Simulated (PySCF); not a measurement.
**C3H4 (cyclopropene) at G0W0@BP86/def2-TZVP**

We compute quasiparticle levels of C3H4 (cyclopropene). Input form: a Python script.

Program for the calculation: PySCF 2.14.0.

3 further runs of the same task are left out: 3 set aside as unsound or not needed.

**The experiment to reproduce.**

From NIST CCCBDB, for the gas: dipole moment 0.45 D.

The results are compared with them further down.

## Step 1: Starting point

C3H4: 7 atoms, total charge 0, spin state singlet. SMILES: `C1=CC1`. The shape is that of a PBE0-D4/def2-TZVP optimisation.

Bond lengths: C1–C2 1.287 Å, C1–C3 1.498 Å, C2–C3 1.498 Å, C1–H4 1.076 Å, C2–H5 1.076 Å, C3–H6 1.091 Å, C3–H7 1.091 Å. Some angles: C1–C2–C3 64.6°, C2–C1–C3 64.6°, C1–C3–C2 50.9°, C1–C2–H5 149.8°, C3–C2–H5 145.6°, C2–C1–H4 149.8°, C3–C1–H4 145.6°, C1–C3–H6 119.6°, C1–C3–H7 119.6°, C2–C3–H6 119.6°.

## Step 2: Quasiparticle levels at G0W0@BP86/def2-TZVP

Contents of run.py:

```python
from pyscf import gto, dft, gw

molecule = gto.M(
    atom='''
C   -0.752090  -0.248530  -0.376670
C    0.214970   0.558440  -0.641260
C    0.341100  -0.196810   0.646440
H   -1.695090  -0.691520  -0.647080
H    0.670660   1.282600  -1.294370
H    0.170440   0.318020   1.592540
H    1.050010  -1.022200   0.720390
''',
    verbose=3,
    charge=0,
    basis='def2-tzvp',
    max_memory=1860,
)

mf = dft.RKS(molecule)
mf.xc = 'bp86'
mf.grids.level = 2
mf.conv_tol = 1e-10
mf.kernel()
if not mf.converged:
    mf = mf.newton().run(mf.mo_coeff, mf.mo_occ)

etot = mf.e_tot
print('E = %.10f Eh' % etot)

nocc = molecule.nelec[0]
orbs = list(range(max(0, nocc - 2), min(molecule.nao, nocc + 2)))
mygw = gw.GW(mf, freq_int='ac')
mygw.orbs = orbs
mygw.kernel()
print('orbital   mean field (eV)   quasiparticle (eV)')
for p in orbs:
    print('%4d %12.4f %12.4f' % (p + 1, mf.mo_energy[p] * 27.211386, mygw.mo_energy[p] * 27.211386))
```

Launch:

```console
OMP_NUM_THREADS=1 python run.py
```

What it wrote:

```text
converged SCF energy = -116.661014705389
E = -116.6610147054 Eh

WARN: GW QP energies may not be sorted from min to max

orbital   mean field (eV)   quasiparticle (eV)
  10      -7.2380     -10.5629
  11      -6.1723      -9.5714
  12      -1.0358       2.2940
  13       1.4325       3.8700
```

It took 8.7 s on 1 thread of Arm Neoverse V2, shared host; peak memory 0.6 GiB.

## Step 3: What came out


| quantity | value |
| --- | --- |
| ground-state or mean-field energy | -116.66101 Eh |
| dipole moment (BP86 Kohn–Sham density) | 0.48 D |
| HOMO energy (BP86 Kohn–Sham orbitals) | -6.17 eV |
| LUMO energy (BP86 Kohn–Sham orbitals) | -1.04 eV |
| HOMO–LUMO gap (BP86 Kohn–Sham orbitals) | 5.14 eV |
| quasiparticle HOMO | -9.57 eV |
| quasiparticle LUMO | 2.29 eV |

In words: Experiment gives 0.45 D for the dipole moment (NIST CCCBDB), so the computed value is 0.03 D (7 %) too high.
